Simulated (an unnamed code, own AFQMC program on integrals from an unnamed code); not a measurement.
# C2H3 (doublet): quantum Monte Carlo beside coupled cluster as a free ligand, def2-SVP, part 2 of 2

unnamed code, Gaussian basis, and an in-house AFQMC program on its integrals; all values are calculated; def2-SVP, frozen cores. The steps go on from the part before.

**14. CCSD(T) on UHF**

in.yaml

```yaml
crystal:
  periodic: [false, false, false]
  atoms:
    - {symbol: C, position_ang: [0.163099, 0.767775, 1.487696]}
    - {symbol: C, position_ang: [-0.425881, -0.060974, 0.659893]}
    - {symbol: H, position_ang: [1.046376, 1.351267, 1.198388]}
    - {symbol: H, position_ang: [-0.202342, 0.918526, 2.516295]}
    - {symbol: H, position_ang: [-1.276753, -0.742994, 0.663428]}
basis:
  gaussian: {orbitals: def2-SVP}
magnetization: {spin_polarized: true, initial_magnetization: 1}
correlation: {method: ccsd_t, electrons: outside_noble_gas, hamiltonian_folder: ham}
```

Launch:

```console
> dft run in.yaml --threads 2 --pin off --events-out ev --progress --plain --max-ram 34560MiB --backend cuda --devices 0, --max-vram 37GiB
```

What it wrote, shortened:

```text
Functional definition: HF
  name "HF"
  cite "Fock, Z. Phys. 61, 126 (1930) doi:10.1007/BF01340294"
  parent pbe
[...]
449 factors; integrals over basis functions are off by at most 1.2e-3 eV
[...]
mean field -2104.37935516 eV, -77.3345149028 hartree, gradient 4.2e-6 eV, S^2 0.970930; 1 other end points of the search recorded, 0 dependent functions left out
[...]
reference -2104.37935516 eV, -77.3345149028 hartree; 6, 5 occupied and 35, 36 virtual orbitals, 449 factors
second order -6.22834699 eV of doubles, -0.00000000 eV of singles
cycle   1  -7.25990126 eV  change   -1.4e-3 eV  update   1.9e-3
[...]
cycle   8  -7.26287648 eV  change   -2.7e-6 eV  update   4.6e-6
perturbative correction -0.24475081 eV, -0.0089944264 hartree
Total energy: -2111.88698246 eV, -77.6104151169 hartree
```

Wall time 2 s (1 × NVIDIA H100 80GB HBM3 with 2 threads of AMD EPYC 7R13 (Zen 3), shared host); peak host memory 1.6 GiB.

From the report: ⟨S²⟩ of the determinant 0.971 (pure doublet: 0.75); correlation -7.5076 eV; T1 0.045; largest double amplitude 0.14.

This run also writes the integrals to the folder ham.

**15. CCSDT(Q) on UHF**

in.yaml: that of step 14 with these lines changed.

```diff
@@ -11,2 +11,2 @@
 magnetization: {spin_polarized: true, initial_magnetization: 1}
-correlation: {method: ccsd_t, electrons: outside_noble_gas, hamiltonian_folder: ham}
+correlation: {method: ccsdt_q, electrons: outside_noble_gas}
```

Same command.

What it wrote, shortened:

```text
Functional definition: HF
  name "HF"
  cite "Fock, Z. Phys. 61, 126 (1930) doi:10.1007/BF01340294"
  parent pbe
[...]
799 factors; integrals over basis functions are off by at most 1.7e-7 eV
[...]
mean field -2104.37935115 eV, -77.3345147551 hartree, gradient 1.4e-6 eV, S^2 0.970928; 1 other end points of the search recorded, 0 dependent functions left out
[...]
reference -2104.37935115 eV, -77.3345147551 hartree; 6, 5 occupied and 35, 36 virtual orbitals, 799 factors
second order -6.22836672 eV of doubles, -0.00000000 eV of singles
cycle   1  -6.78178530 eV  change   -5.5e-1 eV  update   8.4e-2
[...]
cycle  18  -7.54323427 eV  change    8.1e-7 eV  update   3.0e-7
perturbative correction -0.01492204 eV, -0.0005483750 hartree
Total energy: -2111.93750746 eV, -77.6122718766 hartree
```

It took 3.3 s on 1 × NVIDIA H100 80GB HBM3 with 2 threads of AMD EPYC 7R13 (Zen 3), shared host; peak host memory 1.6 GiB.

From the report: ⟨S²⟩ of the determinant 0.971 (pure doublet: 0.75); correlation -7.5582 eV; T1 0.048; largest double amplitude 0.16.

**16. CCSDTQ on UHF**

in.yaml: that of step 15 with these lines changed.

```diff
@@ -11,2 +11,2 @@
 magnetization: {spin_polarized: true, initial_magnetization: 1}
-correlation: {method: ccsdt_q, electrons: outside_noble_gas}
+correlation: {method: ccsdtq, electrons: outside_noble_gas}
```

Same command.

What it wrote, shortened:

```text
Functional definition: HF
  name "HF"
  cite "Fock, Z. Phys. 61, 126 (1930) doi:10.1007/BF01340294"
  parent pbe
[...]
799 factors; integrals over basis functions are off by at most 1.7e-7 eV
[...]
mean field -2104.37935115 eV, -77.3345147551 hartree, gradient 1.4e-6 eV, S^2 0.970928; 1 other end points of the search recorded, 0 dependent functions left out
[...]
2 core orbitals not correlated: weight in the atoms' cores, before any rotation towards them, 1.000 or more for the frozen orbitals, at most 0.000 for the correlated occupied ones
reference -2104.37935115 eV, -77.3345147551 hartree; 6, 5 occupied and 35, 36 virtual orbitals, 799 factors
second order -6.22836672 eV of doubles, -0.00000000 eV of singles
cycle   1  -6.78178530 eV  change   -5.5e-1 eV  update   8.4e-2
[...]
cycle  20  -7.55677730 eV  change   -6.0e-7 eV  update   1.9e-7
Total energy: -2111.93612845 eV, -77.6122211987 hartree
```

Run time: 94 s. Hardware: 1 × NVIDIA H100 80GB HBM3 with 2 threads of AMD EPYC 7R13 (Zen 3), shared host; peak host memory 1.6 GiB.

From the report: ⟨S²⟩ of the determinant 0.971 (pure doublet: 0.75); correlation -7.5568 eV; T1 0.048; largest double amplitude 0.16.

**17. CCSD(T) on UHF**

in.yaml: that of step 16 with these lines changed.

```diff
@@ -9,4 +9,4 @@
 basis:
-  gaussian: {orbitals: def2-SVP}
+  gaussian: {orbitals: def2-TZVPP}
 magnetization: {spin_polarized: true, initial_magnetization: 1}
-correlation: {method: ccsdtq, electrons: outside_noble_gas}
+correlation: {method: ccsd_t, electrons: outside_noble_gas}
```

The command is unchanged.

What it wrote, shortened:

```text
Functional definition: HF
  name "HF"
  cite "Fock, Z. Phys. 61, 126 (1930) doi:10.1007/BF01340294"
  parent pbe
[...]
610 factors; integrals over basis functions are off by at most 8.6e-4 eV
[...]
mean field -2106.75238461 eV, -77.4217221265 hartree, gradient 3.5e-6 eV, S^2 0.953021; 1 other end points of the search recorded, 0 dependent functions left out
[...]
reference -2106.75238461 eV, -77.4217221265 hartree; 6, 5 occupied and 96, 97 virtual orbitals, 610 factors
second order -7.71838927 eV of doubles, -0.00000000 eV of singles
cycle   1  -8.61868730 eV  change   -7.0e-1 eV  update   2.3e-2
[...]
cycle  10  -8.65348110 eV  change   -4.7e-6 eV  update   9.3e-6
perturbative correction -0.37160794 eV, -0.0136563399 hartree
Total energy: -2115.77747366 eV, -77.7533880314 hartree
```

Wall time 3.1 s (1 × NVIDIA H100 80GB HBM3 with 2 threads of AMD EPYC 7R13 (Zen 3), shared host); peak host memory 1.6 GiB.

From the report: ⟨S²⟩ of the determinant 0.953 (pure doublet: 0.75); correlation -9.0251 eV; T1 0.044; largest double amplitude 0.11.

**18. CCSD(T) on UHF**

in.yaml: that of step 17 with these lines changed.

```diff
@@ -9,3 +9,3 @@
 basis:
-  gaussian: {orbitals: def2-TZVPP}
+  gaussian: {orbitals: "def2-QZVPP.json"}
 magnetization: {spin_polarized: true, initial_magnetization: 1}
```

The command is unchanged.

What it wrote, shortened:

```text
Functional definition: HF
  name "HF"
  cite "Fock, Z. Phys. 61, 126 (1930) doi:10.1007/BF01340294"
  parent pbe
[...]
1211 factors; integrals over basis functions are off by at most 9.1e-4 eV
[...]
mean field -2106.84674203 eV, -77.4251896974 hartree, gradient 1.3e-6 eV, S^2 0.952053; 1 other end points of the search recorded, 0 dependent functions left out
[...]
reference -2106.84674203 eV, -77.4251896974 hartree; 6, 5 occupied and 196, 197 virtual orbitals, 1211 factors
second order -8.24378461 eV of doubles, -0.00000000 eV of singles
cycle   1  -9.03263935 eV  change   -9.1e-1 eV  update   2.4e-2
[...]
cycle  10  -9.07886596 eV  change   -2.5e-6 eV  update   1.0e-5
perturbative correction -0.40912830 eV, -0.0150351878 hartree
Total energy: -2116.33473629 eV, -77.7738670556 hartree
```

It took 4.1 s on 1 × NVIDIA H100 80GB HBM3 with 2 threads of AMD EPYC 7R13 (Zen 3), shared host; peak host memory 1.6 GiB.

From the report: ⟨S²⟩ of the determinant 0.952 (pure doublet: 0.75); correlation -9.4880 eV; T1 0.044; largest double amplitude 0.08.

**19. Phaseless AFQMC, CISD trial on UHF**

It reads the integrals that the CCSD(T) run on this determinant wrote.

Launch:

```console
> afqmc ham --method phaseless --trial cisd --walkers 4000 --populations 20 --least-time 60 --time-step 0.005 --steps-per-block 50 --equilibration-blocks 56 --max-blocks 4000 --target-error 0.0002 --factor-cut 1e-05 --start spin_pure --seed 7403 --release-times 0.24,0.51,0.99,1.62,2.4 --release-step 0.03 --release-every 3 --taylor-order 6
```

What it wrote:

```text
orbitals 41  electrons 6 5  factors 333 of 449
reference energy -77.33451490 Eh
CCSD correlation -0.26690579 Eh in 12 cycles, weight of the determinant in the CISD state 0.8488
energy of the start -77.587558 Eh
 block  time / (1/Eh)  mean weight  energy / Eh
     1     0.250  1.0001  -77.593251
     2     0.500  1.0001  -77.599489
     3     0.750  0.9997  -77.604135
     4     1.000  0.9997  -77.606209
     5     1.250  1.0001  -77.608479
     6     1.500  0.9995  -77.609523
     7     1.750  0.9999  -77.609873
     8     2.000  1.0001  -77.609419
     9     2.250  1.0001  -77.611079
    10     2.500  1.0001  -77.610721
    11     2.750  0.9998  -77.611377
    13     3.250  0.9999  -77.610959
    15     3.750  0.9999  -77.611934
    17     4.250  0.9999  -77.612178
    19     4.750  1.0001  -77.612711
    21     5.250  1.0002  -77.611835
    23     5.750  1.0003  -77.611151
    25     6.250  0.9999  -77.611978
    27     6.750  1.0000  -77.612112
    29     7.250  1.0003  -77.612213
    31     7.750  0.9999  -77.612067
    33     8.250  0.9997  -77.610675
    35     8.750  1.0002  -77.611441
    37     9.250  0.9997  -77.611548
    39     9.750  0.9996  -77.612559
    41    10.250  1.0001  -77.611298
    43    10.750  0.9997  -77.611632
    45    11.250  0.9997  -77.611560
    47    11.750  0.9998  -77.612122
    49    12.250  1.0001  -77.611367
    51    12.750  0.9997  -77.611360
    53    13.250  1.0002  -77.611961
    55    13.750  1.0003  -77.611824
    57    14.250  1.0003  -77.612703
    59    14.750  0.9997  -77.612525
    61    15.250  1.0005  -77.612684
    63    15.750  1.0000  -77.613599
    65    16.250  1.0001  -77.612734
    67    16.750  0.9996  -77.612419
    69    17.250  1.0003  -77.610986
    71    17.750  1.0000  -77.612196
    73    18.250  0.9999  -77.611868
    75    18.750  1.0002  -77.612535
    77    19.250  0.9996  -77.611929
    79    19.750  1.0000  -77.611743
    81    20.250  1.0002  -77.612097
    83    20.750  1.0001  -77.611391
    85    21.250  1.0002  -77.612415
    87    21.750  0.9997  -77.611808
    89    22.250  1.0000  -77.611777
    91    22.750  1.0000  -77.611113
    93    23.250  1.0003  -77.611855
    95    23.750  0.9994  -77.611777
    97    24.250  1.0004  -77.612738
    99    24.750  0.9999  -77.611678
   101    25.250  1.0001  -77.611572
   103    25.750  1.0000  -77.611614
   105    26.250  1.0001  -77.612016
error from the spread of 20 populations
released: time / (1/Eh)  energy / Eh  error  mean overlap
  0.24  -77.612084  0.000108  0.9990
  0.51  -77.612152  0.000100  0.9979
  0.99  -77.612361  0.000135  0.9904
  1.62  -77.612336  0.000122  0.9865
  2.40  -77.612357  0.000190  0.9902
energy -77.612050 +/- 0.000175 Eh
```

Energy -2111.9315 ± 0.0048 eV. Caveats: constraint bias not in the error.

**20. Phaseless AFQMC, single-determinant trial on UHF**

It reads the integrals that the CCSD(T) run on this determinant wrote.

Launch:

```console
> afqmc ham --method phaseless --trial hf --walkers 4000 --populations 20 --least-time 40 --time-step 0.005 --steps-per-block 20 --equilibration-blocks 224 --max-blocks 4000 --target-error 0.001 --factor-cut 1e-05 --start spin_pure --seed 8321 --taylor-order 6
```

What it wrote:

```text
orbitals 41  electrons 6 5  factors 333 of 449
reference energy -77.33451490 Eh
CCSD correlation -0.26690579 Eh in 12 cycles, weight of the determinant in the CISD state 0.8488
energy of the start -77.341633 Eh
 block  time / (1/Eh)  mean weight  energy / Eh
     1     0.100  1.0011  -77.407940
     2     0.200  1.0018  -77.457628
     3     0.300  1.0023  -77.491110
     4     0.400  1.0017  -77.515383
     5     0.500  1.0011  -77.536442
     6     0.600  1.0017  -77.546663
     7     0.700  1.0008  -77.559007
     8     0.800  1.0007  -77.570725
     9     0.900  1.0009  -77.577440
    10     1.000  1.0005  -77.586766
    15     1.500  1.0003  -77.599063
    22     2.200  1.0000  -77.602958
    29     2.900  1.0003  -77.607516
    36     3.600  1.0004  -77.614908
    43     4.300  1.0000  -77.608669
    50     5.000  1.0005  -77.613311
    57     5.700  0.9998  -77.619658
    64     6.400  0.9997  -77.617455
    71     7.100  0.9999  -77.612288
    78     7.800  0.9999  -77.604889
    85     8.500  1.0001  -77.611628
    92     9.200  0.9998  -77.614738
    99     9.900  0.9999  -77.616647
   106    10.600  1.0000  -77.616631
   113    11.300  0.9999  -77.612150
   120    12.000  0.9998  -77.612285
   127    12.700  1.0005  -77.613961
   134    13.400  1.0002  -77.617841
   141    14.100  0.9999  -77.612148
   148    14.800  1.0000  -77.610765
   155    15.500  1.0002  -77.614738
   162    16.200  1.0000  -77.614006
   169    16.900  0.9998  -77.619670
   176    17.600  0.9997  -77.614004
   183    18.300  1.0000  -77.611889
   190    19.000  0.9999  -77.611264
   197    19.700  1.0000  -77.615081
   204    20.400  1.0000  -77.608362
   211    21.100  1.0001  -77.615538
   218    21.800  0.9998  -77.618336
   225    22.500  1.0002  -77.615532
   232    23.200  1.0000  -77.611831
   239    23.900  1.0002  -77.617905
   246    24.600  1.0001  -77.616348
   253    25.300  0.9997  -77.613177
   260    26.000  1.0000  -77.612861
   267    26.700  0.9998  -77.607444
   274    27.400  1.0001  -77.614473
   281    28.100  1.0001  -77.617845
   288    28.800  0.9998  -77.614743
   295    29.500  1.0000  -77.614301
   302    30.200  1.0001  -77.609964
   309    30.900  0.9999  -77.615569
error from the spread of 20 populations
energy -77.613790 +/- 0.000978 Eh
```

Energy -2111.9788 ± 0.0266 eV. Caveats: constraint bias not in the error.

**21. Free-projection AFQMC, CISD trial on UHF**

It reads the integrals that the CCSD(T) run on this determinant wrote.

Launch:

```console
> afqmc ham --method free --trial cisd --walkers 4000 --time-step 0.03 --max-blocks 4000 --target-error 0.0004 --factor-cut 1e-05 --seed 9624 --times 0,0.21,0.42,0.81,1.2,1.8,2.4,3 --taylor-order 8
```

What it wrote:

```text
orbitals 41  electrons 6 5  factors 333 of 449
reference energy -77.33451490 Eh
CCSD correlation -0.26690579 Eh in 12 cycles, weight of the determinant in the CISD state 0.8488
repeat  energy at the last time / Eh  error
    10  -77.611619  0.000278
    20  -77.611849  0.000160
    30  -77.612075  0.000175
time / (1/Eh)  energy / Eh  error  mean overlap
  0.00  -77.601399  0.000043  1.1780
  0.21  -77.606898  0.000048  1.1763
  0.42  -77.609247  0.000059  1.1757
  0.81  -77.610800  0.000085  1.1806
  1.20  -77.611465  0.000081  1.1824
  1.80  -77.611942  0.000087  1.1846
  2.40  -77.611891  0.000108  1.1909
  3.00  -77.612060  0.000170  1.1949
energy -77.612060 +/- 0.000170 Eh
```

Energy -2111.9318 ± 0.0046 eV. Caveats: remainder of the start not in the error; start is not spin pure.

**22. AFQMC on the ladder**

On the ROHF determinant, counted from CCSDTQ (a yardstick, not exact):

```tsv
level	energy (eV)	from CCSDTQ (kcal/mol)	statistical error (kcal/mol)
HF	-2104.1453	+179.66	
MP2	-2110.8288	+25.53	
CCSD	-2111.6456	+6.69	
CCSD(T)	-2111.8995	+0.84	
CCSDT(Q)	-2111.9366	-0.02	
CCSDTQ	-2111.9359	0.00	
Phaseless AFQMC, CISD trial, step 0.005, 4000 walkers	-2111.9286	+0.17	0.11
Phaseless AFQMC, single-determinant trial, step 0.005, 4000 walkers	-2111.9870	-1.18	0.61
Free-projection AFQMC, CISD trial, step 0.03, 4000 walkers	-2111.9324	+0.08	0.08
```

On the UHF determinant, counted from CCSDTQ (a yardstick, not exact):

```tsv
level	energy (eV)	from CCSDTQ (kcal/mol)	statistical error (kcal/mol)
HF	-2104.3794	+174.26	
MP2	-2110.6077	+30.63	
CCSD	-2111.6422	+6.78	
CCSD(T)	-2111.8870	+1.13	
CCSDT(Q)	-2111.9375	-0.03	
CCSDTQ	-2111.9361	0.00	
Phaseless AFQMC, CISD trial, step 0.005, 4000 walkers	-2111.9315	+0.11	0.11
Phaseless AFQMC, single-determinant trial, step 0.005, 4000 walkers	-2111.9788	-0.98	0.61
Free-projection AFQMC, CISD trial, step 0.03, 4000 walkers	-2111.9318	+0.10	0.11
```

The functionals' totals stand on their own zeros and serve differences with other points: PBE -2115.183 eV; r2SCAN -2116.849 eV; PBE0 -2115.505 eV; B3LYP -2118.304 eV; wB97M-V -2116.849 eV; B2PLYP -2115.664 eV.

**23. Summary of results**

This closing draws on all 2 parts.

```
                                                     quantity                  value
                                  CCSD(T) on ROHF from CCSDTQ         +0.84 kcal/mol
              Phaseless AFQMC, CISD trial on ROHF from CCSDTQ  +0.17 ± 0.11 kcal/mol
Phaseless AFQMC, single-determinant trial on ROHF from CCSDTQ  -1.18 ± 0.61 kcal/mol
        Free-projection AFQMC, CISD trial on ROHF from CCSDTQ  +0.08 ± 0.08 kcal/mol
                                   CCSD(T) on UHF from CCSDTQ         +1.13 kcal/mol
               Phaseless AFQMC, CISD trial on UHF from CCSDTQ  +0.11 ± 0.11 kcal/mol
 Phaseless AFQMC, single-determinant trial on UHF from CCSDTQ  -0.98 ± 0.61 kcal/mol
         Free-projection AFQMC, CISD trial on UHF from CCSDTQ  +0.10 ± 0.11 kcal/mol
```

In words: On ROHF the phaseless walk with the CISD trial lies +0.17 kcal/mol from CCSDTQ, within three error bars. Free projection has no constraint; at the last time it gives +0.08 ± 0.08 kcal/mol. On UHF the phaseless walk with the CISD trial lies +0.11 kcal/mol from CCSDTQ, within three error bars. Free projection has no constraint; at the last time it gives +0.10 ± 0.11 kcal/mol, and from a start that isn't spin pure other spins can mix in. Error bars are statistical and leave out the constraint, the time step and what remains of the start.
